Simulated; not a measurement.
fcc Ca, treated with PBEsol-D3(BJ) (plane waves, PAW).

Numerical settings: plane-wave cutoff 520 eV, 18×18×18 k mesh, Fermi–Dirac smearing 0.05 eV, scalar-relativistic PAW data made under PBE.

A third-order Birch–Murnaghan fit to the energies gives V0 = 38.248 Å³/atom, B0 = 18.9 GPa, B′ = 2.9.

| V (Å³/atom) | P (GPa) |
|---|---|
| 35.964 | … |
| 36.729 | 0.813 |
| 37.495 | … |
| 38.260 | -0.006 |
| 39.025 | -0.370 |
| 39.790 | -0.706 |
| 40.555 | -1.017 |

### Question
Estimate the withheld pressures from this fit; the answers are the runs' own values.

### Answer

- 35.964, P (GPa): 1.273
- 37.495, P (GPa): 0.388

The formula P = (3/2) B0 (x^(7/3) − x^(5/3)) [1 + (3/4)(B′ − 4)(x^(2/3) − 1)] with x = V0/V meets the computed pressures within 0.01 GPa when these rounded values are put in.

Measured, for comparison: bulk modulus 18.6 GPa (corrected for temperature and zero-point phonon effects, sources range from 15.9 to 18.7; as tabulated in Levämäki et al. (2014), arXiv:1402.3671); equilibrium volume per atom 42.81 Å³/atom (low-temperature or extrapolated to 0 K; zero-point anharmonic expansion removed; as tabulated in Csonka et al. (2009), arXiv:0903.4037). Computed less measured: bulk modulus +1.6 % (+1.1 % to +19 % over the range), equilibrium volume per atom -10.7 %.

Computed values are for the static lattice.
